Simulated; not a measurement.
**BeNH2 (quartet): wB97M-V, B2PLYP over vertical spin and charge gaps, def2-QZVPP**

How well do these functionals follow the top wave-function level for BeNH2 (quartet) over vertical spin and charge gaps?

Method: def2-QZVPP, all electrons in the functionals, frozen cores in the correlation of double hybrids and RPA; program: unnamed code, Gaussian basis.

To be run: wB97M-V, B2PLYP, at charge 0, quartet; charge 0, doublet; charge 0, sextet; charge 1, triplet; charge 1, quintet.

## Step 1: The geometry

The geometry is a PBE0/def2-TZVP stationary point (not a proven minimum).

4 atoms, charge 0, spin multiplicity 4.

Atoms are counted from 1 here; the program's logs count them from 0.

Bond lengths: N1–Be2 1.674 Å, N1–H3 1.024 Å, Be2–H4 1.461 Å. Angles: Be2–N1–H3 130.3°, N1–Be2–H4 80.9°.

No dispersion term is added; wB97M-V holds VV10 nonlocal correlation.

The geometry shown and the zero of energy belong to the point charge 0, quartet. The yardstick, UCCSD(T), and other wave-function levels (R restricted, U unrestricted, valence and pair active spaces) come from earlier runs.

## Step 2: wB97M-V, charge 0, quartet

The input, in.yaml:

```yaml
crystal:
  periodic: [false, false, false]
  atoms:
    - {symbol: N, position_ang: [0.000000, -0.063984, 0.637289]}
    - {symbol: Be, position_ang: [0.000000, -0.131246, -1.035629]}
    - {symbol: H, position_ang: [0.000000, 0.743116, 1.267285]}
    - {symbol: H, position_ang: [0.000000, 1.319522, -0.863531]}
basis:
  gaussian: {orbitals: "def2-QZVPP.json"}
magnetization: {spin_polarized: true, initial_magnetization: 3}
hamiltonian: {xc: {name: wB97M-V}}
output: {orbitals: {seedname: orbitals}}
```

On the command line:

```console
dft run in.yaml --threads 1 --pin off --events-out ev --progress --plain --max-ram 2393MiB
```

Output:

```text
Functional definition: wB97M-V
  name "wB97M-V"
  cite "Mardirossian & Head-Gordon, J. Chem. Phys. 144, 214110 (2016) doi:10.1063/1.4952647"
  cite "Becke, J. Chem. Phys. 107, 8554 (1997) doi:10.1063/1.475007"
  cite "Vydrov & Van Voorhis, J. Chem. Phys. 133, 244103 (2010) doi:10.1063/1.3521275"
  # Of w^i u^j: cxij and so on, Table III.
  parameter omega = 0.3/bohr
  parameter cx = 0.15
  parameter cx01 = 1.007
  parameter cx10 = 0.259
  parameter css00 = 0.443
  parameter css04 = -1.437
  parameter css10 = -4.535
  parameter css20 = -3.390
  parameter css43 = 4.278
  parameter cos00 = 1.000
  parameter cos10 = 1.358
  parameter cos20 = 2.924
  parameter cos21 = -8.812
  parameter cos60 = -1.390
  parameter cos61 = 9.142
  parameter b = 6.0
  parameter c = 0.01
  gx(w, u) = 1 - cx + cx01*u + cx10*w
  gss(w, u) = css00 + css04*u^4 + css10*w + css20*w^2 + css43*w^4*u^3
  gos(w, u) = cos00 + cos10*w + (cos20 + cos21*u)*w^2 + (cos60 + cos61*u)*w^6
  exchange = spin_sum(e_x_unif_sr(omega)*gx(b97_w, b97_u_x)) + cx*exact_x_sr(omega) + exact_x_lr(omega)
  correlation = spin_sum(e_c_pw_mod_same_spin*gss(b97_w, b97_u_same))
      + integral(e_c_pw_mod_opposite_spin*gos(b97_w_opposite, b97_u_opposite)) + vv10(b, c)
467 factors; their error is unknown
163 factors; integrals over basis functions are off by at most 3.4e-5 eV
mean field evaluation 1: about -1916.8527 eV, gradient 1.5e1 eV
mean field evaluation 2: about -1917.4465 eV, gradient 1.2e1 eV
mean field evaluation 4: about -1918.1085 eV, gradient 4.6e-1 eV
mean field evaluation 8: about -1918.1152 eV, gradient 1.2e-1 eV
mean field evaluation 16: about -1918.1153 eV, gradient 5.0e-4 eV
mean field -1918.11526360 eV, -70.4894357920 hartree, gradient 3.5e-5 eV, S^2 3.758967; 0 other end points of the search recorded, 0 dependent functions left out
reference -1918.11530676 eV, -70.4894373783 hartree; 8, 5 occupied and 145, 148 virtual orbitals, 467 factors
Total energy: -1918.11530676 eV, -70.4894373783 hartree
```

Run time: 9.5 s. Hardware: 1 thread of Arm Neoverse V2, shared host; peak memory 0.28 GiB.

From the report: ⟨S²⟩ of the determinant 3.759 (pure quartet: 3.75).

## Step 3: wB97M-V, charge 0, doublet

in.yaml: that of step 2 with these lines changed.

```diff
@@ -9,3 +9,3 @@
   gaussian: {orbitals: "def2-QZVPP.json"}
-magnetization: {spin_polarized: true, initial_magnetization: 3}
+magnetization: {spin_polarized: true, initial_magnetization: 1}
 hamiltonian: {xc: {name: wB97M-V}}
```

The command is unchanged.

Output:

```text
Functional definition: wB97M-V
  name "wB97M-V"
  cite "Mardirossian & Head-Gordon, J. Chem. Phys. 144, 214110 (2016) doi:10.1063/1.4952647"
  cite "Becke, J. Chem. Phys. 107, 8554 (1997) doi:10.1063/1.475007"
  cite "Vydrov & Van Voorhis, J. Chem. Phys. 133, 244103 (2010) doi:10.1063/1.3521275"
  # Of w^i u^j: cxij and so on, Table III.
  parameter omega = 0.3/bohr
  parameter cx = 0.15
  parameter cx01 = 1.007
  parameter cx10 = 0.259
  parameter css00 = 0.443
  parameter css04 = -1.437
  parameter css10 = -4.535
  parameter css20 = -3.390
  parameter css43 = 4.278
  parameter cos00 = 1.000
  parameter cos10 = 1.358
  parameter cos20 = 2.924
  parameter cos21 = -8.812
  parameter cos60 = -1.390
  parameter cos61 = 9.142
  parameter b = 6.0
  parameter c = 0.01
  gx(w, u) = 1 - cx + cx01*u + cx10*w
  gss(w, u) = css00 + css04*u^4 + css10*w + css20*w^2 + css43*w^4*u^3
  gos(w, u) = cos00 + cos10*w + (cos20 + cos21*u)*w^2 + (cos60 + cos61*u)*w^6
  exchange = spin_sum(e_x_unif_sr(omega)*gx(b97_w, b97_u_x)) + cx*exact_x_sr(omega) + exact_x_lr(omega)
  correlation = spin_sum(e_c_pw_mod_same_spin*gss(b97_w, b97_u_same))
      + integral(e_c_pw_mod_opposite_spin*gos(b97_w_opposite, b97_u_opposite)) + vv10(b, c)
467 factors; their error is unknown
163 factors; integrals over basis functions are off by at most 3.4e-5 eV
mean field evaluation 1: about -1912.1650 eV, gradient 3.9e1 eV
mean field evaluation 2: about -1891.3159 eV, gradient 7.0e1 eV
mean field evaluation 4: about -1919.5634 eV, gradient 1.6e0 eV
mean field evaluation 8: about -1919.6649 eV, gradient 1.7e-1 eV
mean field evaluation 16: about -1919.6649 eV, gradient 1.3e-3 eV
mean field evaluation 32: about -1919.6649 eV, gradient 1.7e-5 eV
mean field -1919.66487111 eV, -70.5463828176 hartree, gradient 1.7e-5 eV, S^2 0.768028; 1 other end points of the search recorded, 0 dependent functions left out
reference -1919.66491887 eV, -70.5463845728 hartree; 7, 6 occupied and 146, 147 virtual orbitals, 467 factors
Total energy: -1919.66491887 eV, -70.5463845728 hartree
```

It took 21 s on 1 thread of Arm Neoverse V2, shared host; peak memory 0.34 GiB.

From the report: ⟨S²⟩ of the determinant 0.768 (pure doublet: 0.75).

From charge 0, quartet: -149.5 kJ/mol.

## Step 4: wB97M-V, charge 0, sextet

in.yaml: that of step 3 with these lines changed.

```diff
@@ -9,3 +9,3 @@
   gaussian: {orbitals: "def2-QZVPP.json"}
-magnetization: {spin_polarized: true, initial_magnetization: 1}
+magnetization: {spin_polarized: true, initial_magnetization: 5}
 hamiltonian: {xc: {name: wB97M-V}}
```

Same command.

Output:

```text
Functional definition: wB97M-V
  name "wB97M-V"
  cite "Mardirossian & Head-Gordon, J. Chem. Phys. 144, 214110 (2016) doi:10.1063/1.4952647"
  cite "Becke, J. Chem. Phys. 107, 8554 (1997) doi:10.1063/1.475007"
  cite "Vydrov & Van Voorhis, J. Chem. Phys. 133, 244103 (2010) doi:10.1063/1.3521275"
  # Of w^i u^j: cxij and so on, Table III.
  parameter omega = 0.3/bohr
  parameter cx = 0.15
  parameter cx01 = 1.007
  parameter cx10 = 0.259
  parameter css00 = 0.443
  parameter css04 = -1.437
  parameter css10 = -4.535
  parameter css20 = -3.390
  parameter css43 = 4.278
  parameter cos00 = 1.000
  parameter cos10 = 1.358
  parameter cos20 = 2.924
  parameter cos21 = -8.812
  parameter cos60 = -1.390
  parameter cos61 = 9.142
  parameter b = 6.0
  parameter c = 0.01
  gx(w, u) = 1 - cx + cx01*u + cx10*w
  gss(w, u) = css00 + css04*u^4 + css10*w + css20*w^2 + css43*w^4*u^3
  gos(w, u) = cos00 + cos10*w + (cos20 + cos21*u)*w^2 + (cos60 + cos61*u)*w^6
  exchange = spin_sum(e_x_unif_sr(omega)*gx(b97_w, b97_u_x)) + cx*exact_x_sr(omega) + exact_x_lr(omega)
  correlation = spin_sum(e_c_pw_mod_same_spin*gss(b97_w, b97_u_same))
      + integral(e_c_pw_mod_opposite_spin*gos(b97_w_opposite, b97_u_opposite)) + vv10(b, c)
467 factors; their error is unknown
163 factors; integrals over basis functions are off by at most 3.4e-5 eV
mean field evaluation 1: about -1909.0329 eV, gradient 1.3e1 eV
mean field evaluation 2: about -1910.0057 eV, gradient 6.7e0 eV
mean field evaluation 4: about -1910.3770 eV, gradient 1.0e0 eV
mean field evaluation 8: about -1910.4426 eV, gradient 1.0e-1 eV
mean field evaluation 16: about -1910.4412 eV, gradient 2.5e-3 eV
mean field evaluation 32: about -1911.3751 eV, gradient 1.7e-3 eV
mean field -1911.37509824 eV, -70.2417392838 hartree, gradient 2.7e-5 eV, S^2 8.754854; 2 other end points of the search recorded, 0 dependent functions left out
reference -1911.37513907 eV, -70.2417407843 hartree; 9, 4 occupied and 144, 149 virtual orbitals, 467 factors
Total energy: -1911.37513907 eV, -70.2417407843 hartree
```

It took 32 s on 1 thread of Arm Neoverse V2, shared host; peak memory 0.33 GiB.

From the report: ⟨S²⟩ of the determinant 8.755 (pure sextet: 8.75).

From charge 0, quartet: +650.3 kJ/mol.

## Step 5: wB97M-V, charge 1, triplet

in.yaml: that of step 4 with these lines changed.

```diff
@@ -9,3 +9,4 @@
   gaussian: {orbitals: "def2-QZVPP.json"}
-magnetization: {spin_polarized: true, initial_magnetization: 5}
+total_charge: 1
+magnetization: {spin_polarized: true, initial_magnetization: 2}
 hamiltonian: {xc: {name: wB97M-V}}
```

Launched as before.

Output:

```text
Functional definition: wB97M-V
  name "wB97M-V"
  cite "Mardirossian & Head-Gordon, J. Chem. Phys. 144, 214110 (2016) doi:10.1063/1.4952647"
  cite "Becke, J. Chem. Phys. 107, 8554 (1997) doi:10.1063/1.475007"
  cite "Vydrov & Van Voorhis, J. Chem. Phys. 133, 244103 (2010) doi:10.1063/1.3521275"
  # Of w^i u^j: cxij and so on, Table III.
  parameter omega = 0.3/bohr
  parameter cx = 0.15
  parameter cx01 = 1.007
  parameter cx10 = 0.259
  parameter css00 = 0.443
  parameter css04 = -1.437
  parameter css10 = -4.535
  parameter css20 = -3.390
  parameter css43 = 4.278
  parameter cos00 = 1.000
  parameter cos10 = 1.358
  parameter cos20 = 2.924
  parameter cos21 = -8.812
  parameter cos60 = -1.390
  parameter cos61 = 9.142
  parameter b = 6.0
  parameter c = 0.01
  gx(w, u) = 1 - cx + cx01*u + cx10*w
  gss(w, u) = css00 + css04*u^4 + css10*w + css20*w^2 + css43*w^4*u^3
  gos(w, u) = cos00 + cos10*w + (cos20 + cos21*u)*w^2 + (cos60 + cos61*u)*w^6
  exchange = spin_sum(e_x_unif_sr(omega)*gx(b97_w, b97_u_x)) + cx*exact_x_sr(omega) + exact_x_lr(omega)
  correlation = spin_sum(e_c_pw_mod_same_spin*gss(b97_w, b97_u_same))
      + integral(e_c_pw_mod_opposite_spin*gos(b97_w_opposite, b97_u_opposite)) + vv10(b, c)
467 factors; their error is unknown
163 factors; integrals over basis functions are off by at most 3.4e-5 eV
mean field evaluation 1: about -1900.3897 eV, gradient 4.9e1 eV
mean field evaluation 2: about -1886.9403 eV, gradient 6.4e1 eV
mean field evaluation 4: about -1910.9941 eV, gradient 2.1e0 eV
mean field evaluation 8: about -1911.1788 eV, gradient 1.7e-1 eV
mean field evaluation 16: about -1911.1780 eV, gradient 2.4e-3 eV
mean field -1911.17800822 eV, -70.2344963591 hartree, gradient 2.6e-5 eV, S^2 2.009556; 0 other end points of the search recorded, 0 dependent functions left out
reference -1911.17805339 eV, -70.2344980192 hartree; 7, 5 occupied and 146, 148 virtual orbitals, 467 factors
Total energy: -1911.17805339 eV, -70.2344980192 hartree
```

Run time: 9 s. Hardware: 1 thread of Arm Neoverse V2, shared host; peak memory 0.27 GiB.

From the report: ⟨S²⟩ of the determinant 2.010 (pure triplet: 2.00).

From charge 0, quartet: +669.3 kJ/mol.

## Step 6: wB97M-V, charge 1, quintet

in.yaml: that of step 5 with these lines changed.

```diff
@@ -10,3 +10,3 @@
 total_charge: 1
-magnetization: {spin_polarized: true, initial_magnetization: 2}
+magnetization: {spin_polarized: true, initial_magnetization: 4}
 hamiltonian: {xc: {name: wB97M-V}}
```

Same command.

Output:

```text
Functional definition: wB97M-V
  name "wB97M-V"
  cite "Mardirossian & Head-Gordon, J. Chem. Phys. 144, 214110 (2016) doi:10.1063/1.4952647"
  cite "Becke, J. Chem. Phys. 107, 8554 (1997) doi:10.1063/1.475007"
  cite "Vydrov & Van Voorhis, J. Chem. Phys. 133, 244103 (2010) doi:10.1063/1.3521275"
  # Of w^i u^j: cxij and so on, Table III.
  parameter omega = 0.3/bohr
  parameter cx = 0.15
  parameter cx01 = 1.007
  parameter cx10 = 0.259
  parameter css00 = 0.443
  parameter css04 = -1.437
  parameter css10 = -4.535
  parameter css20 = -3.390
  parameter css43 = 4.278
  parameter cos00 = 1.000
  parameter cos10 = 1.358
  parameter cos20 = 2.924
  parameter cos21 = -8.812
  parameter cos60 = -1.390
  parameter cos61 = 9.142
  parameter b = 6.0
  parameter c = 0.01
  gx(w, u) = 1 - cx + cx01*u + cx10*w
  gss(w, u) = css00 + css04*u^4 + css10*w + css20*w^2 + css43*w^4*u^3
  gos(w, u) = cos00 + cos10*w + (cos20 + cos21*u)*w^2 + (cos60 + cos61*u)*w^6
  exchange = spin_sum(e_x_unif_sr(omega)*gx(b97_w, b97_u_x)) + cx*exact_x_sr(omega) + exact_x_lr(omega)
  correlation = spin_sum(e_c_pw_mod_same_spin*gss(b97_w, b97_u_same))
      + integral(e_c_pw_mod_opposite_spin*gos(b97_w_opposite, b97_u_opposite)) + vv10(b, c)
467 factors; their error is unknown
163 factors; integrals over basis functions are off by at most 3.4e-5 eV
mean field evaluation 1: about -1902.9999 eV, gradient 2.8e1 eV
mean field evaluation 2: about -1905.1372 eV, gradient 1.8e1 eV
mean field evaluation 4: about -1906.4419 eV, gradient 6.1e-1 eV
mean field evaluation 8: about -1906.4567 eV, gradient 5.2e-2 eV
mean field evaluation 16: about -1906.4564 eV, gradient 3.6e-4 eV
mean field -1906.45644740 eV, -70.0609821993 hartree, gradient 2.2e-5 eV, S^2 6.005174; 0 other end points of the search recorded, 0 dependent functions left out
reference -1906.45649035 eV, -70.0609837777 hartree; 8, 4 occupied and 145, 149 virtual orbitals, 467 factors
Total energy: -1906.45649035 eV, -70.0609837777 hartree
```

It took 10 s on 1 thread of Arm Neoverse V2, shared host; peak memory 0.28 GiB.

From the report: ⟨S²⟩ of the determinant 6.005 (pure quintet: 6.00).

From charge 0, quartet: +1124.9 kJ/mol.

(Part 1 of 2 ends here.)
